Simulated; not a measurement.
# C₂H₇S+: a spread of methods and bases

Aim: run C₂H₇S+ under a spread of inputs, and see what each costs and gives.

Method: the settings change from run to run; program: unnamed code, Gaussian basis.

## 1. The molecule

The geometry comes from an earlier relaxation with PBE0-D4 in a triple-zeta def2 set; it is a stationary point, not always the lowest conformer.

SMILES `C[SH+]C`, 10 atoms, charge 1, spin multiplicity 1.

Atoms are counted from 1 here; the program's logs count them from 0.

Bond lengths: C1–S2 1.793 Å, C1–H4 1.091 Å, C1–H5 1.088 Å, C1–H6 1.090 Å, S2–C3 1.793 Å, S2–H7 1.350 Å, C3–H8 1.090 Å, C3–H9 1.091 Å, C3–H10 1.088 Å. Angles: S2–C1–H4 107.0°, S2–C1–H5 110.9°, S2–C1–H6 106.6°, H4–C1–H5 111.5°, H4–C1–H6 109.4°, H5–C1–H6 111.3°, C1–S2–C3 104.3°, C1–S2–H7 99.1°, C3–S2–H7 99.1°, S2–C3–H8 106.6°, S2–C3–H9 106.9°, S2–C3–H10 110.9°, H8–C3–H9 109.4°, H8–C3–H10 111.3°, H9–C3–H10 111.5°.

As a file:

```tsv
atom	x (Å)	y (Å)	z (Å)
C1	-1.1660	0.6738	-0.4716
S2	-0.2246	-0.8507	-0.4097
C3	1.0702	-0.5221	0.7861
H4	-1.8692	0.5800	-1.2998
H5	-0.5090	1.5315	-0.6022
H6	-1.7178	0.7366	0.4668
H7	0.4909	-0.7073	-1.5453
H8	0.5907	-0.4994	1.7651
H9	1.7643	-1.3621	0.7420
H10	1.5705	0.4197	0.5687
```

## 2. B97/def2-SVPD

This run has charge +2, multiplicity 2.

Input file in.yaml:

```yaml
crystal:
  periodic: [false, false, false]
  atoms:
    - {symbol: C, position_ang: [-1.166034, 0.673816, -0.471616]}
    - {symbol: S, position_ang: [-0.224555, -0.850736, -0.409729]}
    - {symbol: C, position_ang: [1.070239, -0.522061, 0.786102]}
    - {symbol: H, position_ang: [-1.869232, 0.579977, -1.299817]}
    - {symbol: H, position_ang: [-0.508991, 1.531481, -0.602238]}
    - {symbol: H, position_ang: [-1.717779, 0.736599, 0.466770]}
    - {symbol: H, position_ang: [0.490906, -0.707251, -1.545309]}
    - {symbol: H, position_ang: [0.590711, -0.499435, 1.765101]}
    - {symbol: H, position_ang: [1.764263, -1.362059, 0.741994]}
    - {symbol: H, position_ang: [1.570482, 0.419678, 0.568743]}
basis:
  gaussian: {orbitals: def2-SVPD}
total_charge: 2
magnetization: {spin_polarized: true, initial_magnetization: 1}
hamiltonian: {xc: {name: B97}}
output: {forces: true}
```

Started as:

```bash
> dft run in.yaml --threads 2 --pin off --events-out ev --progress --plain --max-ram 32768MiB --backend cuda --devices 0, --max-vram 18GiB
```

Log:

```text
Functional definition: B97
  name "B97"
  cite "Becke, J. Chem. Phys. 107, 8554 (1997) doi:10.1063/1.475007"
  parameter cx = 0.1943
  parameter cx0 = 0.8094
  parameter cx1 = 0.5073
  parameter cx2 = 0.7481
  parameter css0 = 0.1737
  parameter css1 = 2.3487
  parameter css2 = -2.4868
  parameter cos0 = 0.9454
  parameter cos1 = 0.7471
  parameter cos2 = -4.5961
  exchange = spin_sum(e_x_unif_s*poly(b97_u_x, cx0, cx1, cx2)) + cx*exact_x
  correlation = spin_sum(e_c_pw_same_spin*poly(b97_u_same, css0, css1, css2))
      + integral(e_c_pw_opposite_spin*poly(b97_u_opposite, cos0, cos1, cos2))
1061 factors; their error is unknown
mean field evaluation 1: about -12975.5897 eV, gradient 5.8e1 eV
mean field evaluation 2: about -12960.4908 eV, gradient 7.1e1 eV
mean field evaluation 4: about -12991.5599 eV, gradient 4.8e0 eV
mean field evaluation 8: about -12991.6950 eV, gradient 1.1e-1 eV
mean field evaluation 16: about -12991.7351 eV, gradient 6.4e-4 eV
mean field -12991.73514508 eV, -477.4374604672 hartree, gradient 2.4e-5 eV, S^2 0.753310; 2 other end points of the search recorded, 0 dependent functions left out
the calculation of the forces begins
reference -12991.73518839 eV, -477.4374620590 hartree; 17, 16 occupied and 106, 107 virtual orbitals, 1061 factors
Total energy: -12991.73518839 eV, -477.4374620590 hartree
Atom 0 at    -1.166034     0.673816    -0.471616 Å, force    -2.327635    -1.651706     0.226977 eV/Å
Atom 1 at    -0.224555    -0.850736    -0.409729 Å, force     1.424583     2.804116     0.132124 eV/Å
Atom 2 at     1.070239    -0.522061     0.786102 Å, force    -0.679877    -2.533653     1.147464 eV/Å
Atom 3 at    -1.869232     0.579977    -1.299817 Å, force    -0.356303     0.189725    -0.523324 eV/Å
Atom 4 at    -0.508991     1.531481    -0.602238 Å, force     1.246319     0.709713    -0.236080 eV/Å
Atom 5 at    -1.717779     0.736599     0.466770 Å, force    -0.279242     0.306046     0.533901 eV/Å
Atom 6 at     0.490906    -0.707251    -1.545309 Å, force     0.164485    -0.924827    -1.172056 eV/Å
Atom 7 at     0.590711    -0.499435     1.765101 Å, force    -0.101281     0.211144     0.635533 eV/Å
Atom 8 at     1.764263    -1.362059     0.741994 Å, force     0.581738    -0.311916     0.004455 eV/Å
Atom 9 at     1.570482     0.419678     0.568743 Å, force     0.327214     1.201358    -0.748994 eV/Å
Dipole moment:     0.144896     0.143914    -0.120905 e Å
```

Wall time 6 s (1 × H100 (card shared with other runs) with 2 threads, shared host); peak host memory 0.87 GiB.

Largest force 3.148 eV/Å, ⟨S²⟩ 0.753.

## 3. B97M-V/6-31G

in.yaml, as its differences from that of step 2:

```diff
@@ -14,6 +14,5 @@
 basis:
-  gaussian: {orbitals: def2-SVPD}
-total_charge: 2
-magnetization: {spin_polarized: true, initial_magnetization: 1}
-hamiltonian: {xc: {name: B97}}
+  gaussian: {orbitals: 6-31G}
+total_charge: 1
+hamiltonian: {xc: {name: B97M-V}}
 output: {forces: true}
```

Same command.

Log:

```text
Functional definition: B97M-V
  name "B97M-V"
  cite "Mardirossian & Head-Gordon, J. Chem. Phys. 142, 074111 (2015) doi:10.1063/1.4907719"
  cite "Becke, J. Chem. Phys. 107, 8554 (1997) doi:10.1063/1.475007"
  cite "Vydrov & Van Voorhis, J. Chem. Phys. 133, 244103 (2010) doi:10.1063/1.3521275"
  # Of w^i u^j: cxij and so on, Table III.
  parameter cx00 = 1.000
  parameter cx01 = 1.308
  parameter cx02 = 1.901
  parameter cx10 = 0.416
  parameter cx11 = 3.070
  parameter css00 = 1.000
  parameter css02 = -1.855
  parameter css10 = -5.668
  parameter css32 = -20.497
  parameter css42 = -20.364
  parameter cos00 = 1.000
  parameter cos01 = 1.573
  parameter cos03 = -6.298
  parameter cos10 = 2.535
  parameter cos32 = -6.427
  parameter b = 6.0
  parameter c = 0.01
  gx(w, u) = cx00 + cx01*u + cx02*u^2 + (cx10 + cx11*u)*w
  gss(w, u) = css00 + css02*u^2 + css10*w + (css32*w^3 + css42*w^4)*u^2
  gos(w, u) = cos00 + cos01*u + cos03*u^3 + cos10*w + cos32*w^3*u^2
  exchange = spin_sum(e_x_unif_s*gx(b97_w, b97_u_x))
  correlation = spin_sum(e_c_pw_mod_same_spin*gss(b97_w, b97_u_same))
      + integral(e_c_pw_mod_opposite_spin*gos(b97_w_opposite, b97_u_opposite)) + vv10(b, c)
618 factors; integrals over basis functions are off by at most 2.6e-4 eV
mean field evaluation 1: about -13002.1817 eV, gradient 6.0e1 eV
mean field evaluation 2: about -12997.8250 eV, gradient 6.8e1 eV
mean field evaluation 4: about -13010.9517 eV, gradient 1.5e0 eV
mean field evaluation 8: about -13010.9321 eV, gradient 7.0e-3 eV
mean field -13010.93211293 eV, -478.1429360235 hartree, gradient 8.9e-6 eV, S^2 0.000000; 0 other end points of the search recorded, 0 dependent functions left out
the calculation of the forces begins
reference -13010.93214876 eV, -478.1429373405 hartree; 17, 17 occupied and 28, 28 virtual orbitals, 618 factors
Total energy: -13010.93214876 eV, -478.1429373405 hartree
Atom 0 at    -1.166034     0.673816    -0.471616 Å, force    -0.971929     1.217352     0.043333 eV/Å
Atom 1 at    -0.224555    -0.850736    -0.409729 Å, force    -0.526241    -1.736817    -0.716042 eV/Å
Atom 2 at     1.070239    -0.522061     0.786102 Å, force     1.023940     0.148524     1.164593 eV/Å
Atom 3 at    -1.869232     0.579977    -1.299817 Å, force     0.047427     0.164596     0.145101 eV/Å
Atom 4 at    -0.508991     1.531481    -0.602238 Å, force    -0.138950     0.002387     0.013995 eV/Å
Atom 5 at    -1.717779     0.736599     0.466770 Å, force     0.007373     0.142836    -0.177608 eV/Å
Atom 6 at     0.490906    -0.707251    -1.545309 Å, force     0.318104    -0.075800    -0.637963 eV/Å
Atom 7 at     0.590711    -0.499435     1.765101 Å, force     0.217592     0.030982    -0.059023 eV/Å
Atom 8 at     1.764263    -1.362059     0.741994 Å, force    -0.003183     0.191936     0.117183 eV/Å
Atom 9 at     1.570482     0.419678     0.568743 Å, force     0.025867    -0.085997     0.106433 eV/Å
Dipole moment:     0.170562     0.187772    -0.124662 e Å
```

Wall time 3.7 s (1 × H100 (card shared with other runs) with 2 threads, shared host); peak host memory 0.79 GiB.

Largest force 1.951 eV/Å.

## 4. wPBEh/6-31++G**

in.yaml, as its differences from that of step 3:

```diff
@@ -14,5 +14,5 @@
 basis:
-  gaussian: {orbitals: 6-31G}
+  gaussian: {orbitals: "6-31++G**"}
 total_charge: 1
-hamiltonian: {xc: {name: B97M-V}}
+hamiltonian: {xc: {name: wPBEh}}
 output: {forces: true}
```

Launched as before.

Log:

```text
Functional definition: wPBEh
  name "wPBEh"
  cite "Heyd, Scuseria & Ernzerhof, J. Chem. Phys. 118, 8207 (2003) doi:10.1063/1.1564060"
  cite "Krukau, Vydrov, Izmaylov & Scuseria, J. Chem. Phys. 125, 224106 (2006) doi:10.1063/1.2404663"
  cite "Heyd & Scuseria, J. Chem. Phys. 120, 7274 (2004) doi:10.1063/1.1668634"
  cite "Ernzerhof & Perdew, J. Chem. Phys. 109, 3313 (1998) doi:10.1063/1.476928"
  cite "Perdew, Burke & Ernzerhof, Phys. Rev. Lett. 77, 3865 (1996) doi:10.1103/PhysRevLett.77.3865"
  parent pbe
  parameter a = 0.25
  parameter omega = 0.11/bohr
  exchange = wpbe_x - a*pbe_x_sr(omega) + a*exact_x_sr(omega)
  correlation = pbe_c
937 factors; integrals over basis functions are off by at most 8.1e-4 eV
120 factors; integrals over basis functions are off by at most 1.5e-6 eV
mean field evaluation 1: about -12996.0604 eV, gradient 7.7e1 eV
mean field evaluation 2: about -12990.6885 eV, gradient 8.4e1 eV
mean field evaluation 4: about -13009.8246 eV, gradient 2.0e0 eV
mean field evaluation 8: about -13010.0114 eV, gradient 1.3e-1 eV
mean field evaluation 16: about -13010.0114 eV, gradient 4.6e-5 eV
mean field -13010.01140371 eV, -478.1091005840 hartree, gradient 4.6e-5 eV, S^2 0.000000; 0 other end points of the search recorded, 0 dependent functions left out
the calculation of the forces begins
reference -13010.01147181 eV, -478.1091030864 hartree; 17, 17 occupied and 86, 86 virtual orbitals, 937 factors
Total energy: -13010.01147181 eV, -478.1091030864 hartree
Atom 0 at    -1.166034     0.673816    -0.471616 Å, force    -0.125604     0.107211     0.026568 eV/Å
Atom 1 at    -0.224555    -0.850736    -0.409729 Å, force    -0.040675    -0.312842    -0.225117 eV/Å
Atom 2 at     1.070239    -0.522061     0.786102 Å, force     0.084396    -0.006410     0.143724 eV/Å
Atom 3 at    -1.869232     0.579977    -1.299817 Å, force    -0.058280     0.051604    -0.030222 eV/Å
Atom 4 at    -0.508991     1.531481    -0.602238 Å, force     0.007338     0.090819    -0.015112 eV/Å
Atom 5 at    -1.717779     0.736599     0.466770 Å, force    -0.056923     0.056606     0.021160 eV/Å
Atom 6 at     0.490906    -0.707251    -1.545309 Å, force     0.013455    -0.034605    -0.057157 eV/Å
Atom 7 at     0.590711    -0.499435     1.765101 Å, force     0.036613     0.006825     0.074195 eV/Å
Atom 8 at     1.764263    -1.362059     0.741994 Å, force     0.070692    -0.016930     0.042460 eV/Å
Atom 9 at     1.570482     0.419678     0.568743 Å, force     0.068987     0.057721     0.019501 eV/Å
Dipole moment:     0.137926     0.147108    -0.105301 e Å
```

Wall time 3.5 s (1 × H100 (card shared with other runs) with 2 threads, shared host); peak host memory 0.78 GiB.

Largest force 0.388 eV/Å.

## 5. PBEsol/cc-pVDZ

Set apart from the defaults: density fitting with cc-pVTZ-jkfit, D3(BJ) dispersion, high accuracy, the search for lower states set to light.

in.yaml, as its differences from that of step 4:

```diff
@@ -14,5 +14,6 @@
 basis:
-  gaussian: {orbitals: "6-31++G**"}
+  gaussian: {orbitals: cc-pVDZ, fitting: {mean_field: cc-pVTZ-jkfit}}
 total_charge: 1
-hamiltonian: {xc: {name: wPBEh}}
-output: {forces: true}
+hamiltonian: {xc: {name: PBEsol}, dispersion: d3bj}
+accuracy: high
+scf: {lower_state_search: light}
```

The command is unchanged.

Log:

```text
Functional definition: PBEsol
  name "PBEsol"
  cite "Perdew et al., Phys. Rev. Lett. 100, 136406 (2008) doi:10.1103/PhysRevLett.100.136406"
  cite "Perdew, Burke & Ernzerhof, Phys. Rev. Lett. 77, 3865 (1996) doi:10.1103/PhysRevLett.77.3865"
  parent pbesol
  exchange = pbesol_x
  correlation = pbesol_c
489 factors; integrals over basis functions are off by at most 3.7e-2 eV
mean field evaluation 1: about -12966.1744 eV, gradient 7.8e1 eV
mean field evaluation 2: about -12949.9118 eV, gradient 1.0e2 eV
mean field evaluation 4: about -12980.9039 eV, gradient 3.9e0 eV
mean field evaluation 8: about -12980.9487 eV, gradient 4.7e-2 eV
mean field evaluation 16: about -12980.9487 eV, gradient 1.9e-7 eV
mean field -12980.94868543 eV, -477.0410653865 hartree, gradient 2.1e-8 eV, S^2 0.000000; 0 other end points of the search recorded, 0 dependent functions left out
reference -12980.94868857 eV, -477.0410655021 hartree; 17, 17 occupied and 64, 64 virtual orbitals, 489 factors
Total energy: -12981.01328496 eV, -477.0434393754 hartree
```

Wall time 3.5 s (1 × H100 (card shared with other runs) with 2 threads, shared host); peak host memory 0.78 GiB.

## 6. r2SCAN/aug-cc-pVDZ

Set apart from the defaults: unrestricted orbitals.

in.yaml, as its differences from that of step 5:

```diff
@@ -14,6 +14,5 @@
 basis:
-  gaussian: {orbitals: cc-pVDZ, fitting: {mean_field: cc-pVTZ-jkfit}}
+  gaussian: {orbitals: aug-cc-pVDZ}
 total_charge: 1
-hamiltonian: {xc: {name: PBEsol}, dispersion: d3bj}
-accuracy: high
-scf: {lower_state_search: light}
+magnetization: {spin_polarized: true, initial_magnetization: 0}
+hamiltonian: {xc: {name: r2SCAN}}
```

Same command.

Log:

```text
Functional definition: r2SCAN
  name "r2SCAN"
  cite "Furness, Kaplan, Ning, Perdew & Sun, J. Phys. Chem. Lett. 11, 8208 (2020) doi:10.1021/acs.jpclett.0c02405"
  cite "Furness, Kaplan, Ning, Perdew & Sun, J. Phys. Chem. Lett. 11, 9248 (2020) doi:10.1021/acs.jpclett.0c03077"
  parent r2scan
  parameter k0 = 0.174
  parameter k1 = 0.065
  parameter a1 = 4.9479
  exchange = r2scan_x(k0 = k0, k1 = k1, a1 = a1)
  correlation = r2scan_c
1268 factors; their error is unknown
mean field evaluation 1: about -12998.2104 eV, gradient 5.8e1 eV
mean field evaluation 2: about -12987.0601 eV, gradient 6.9e1 eV
mean field evaluation 4: about -13014.1526 eV, gradient 2.6e0 eV
mean field evaluation 8: about -13014.1947 eV, gradient 2.7e-2 eV
mean field evaluation 16: about -13014.1707 eV, gradient 8.4e-5 eV
mean field -13014.17072028 eV, -478.2619526486 hartree, gradient 8.4e-5 eV, S^2 0.000000; 0 other end points of the search recorded, 0 dependent functions left out
reference -13014.17074370 eV, -478.2619535092 hartree; 17, 17 occupied and 119, 119 virtual orbitals, 1268 factors
Total energy: -13014.17074370 eV, -478.2619535092 hartree
```

Run time: 5.5 s. Hardware: 1 × H100 (card shared with other runs) with 2 threads, shared host; peak host memory 0.84 GiB.

⟨S²⟩ 0.000.

[end of part 1 of 2]

Hardware for the timed runs behind this: one NVIDIA H100 GPU, with 2 threads (processor not recorded). Some GPUs were shared, and the program was a development build.
